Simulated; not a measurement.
In the unnamed program at the PBE+D3(BJ) level (PAW), Os in the hcp (Mg type) structure (P6_3/mmc) relaxes to a = 2.736 Å, c = 4.323 Å. Os has 12 nearest neighbours from 2.68 Å (anticuboctahedral).

Electronic character: metallic (no gap).

Measured, for comparison: V (Å³/atom) 13.85 [static lattice; 0 K; as given in K. Lejaeghere, V. Van Speybroeck, G. Van Oost et al., Critical reviews in solid state and materials sciences (2013), arXiv:1204.2733] against 14.01. The calculation is for a static lattice.

The PBE+D3(BJ) relaxation kept the symmetry of its start. No spin polarisation was allowed. The pairwise dispersion correction was not fitted to metals. Axis ratios of metals converge slowly with the k-mesh, so a and c are less sure than the volume. Scalar-relativistic: spin–orbit coupling is off unless named, which matters more the heavier the elements.

Potentials: the later of the program's two PAW sets.
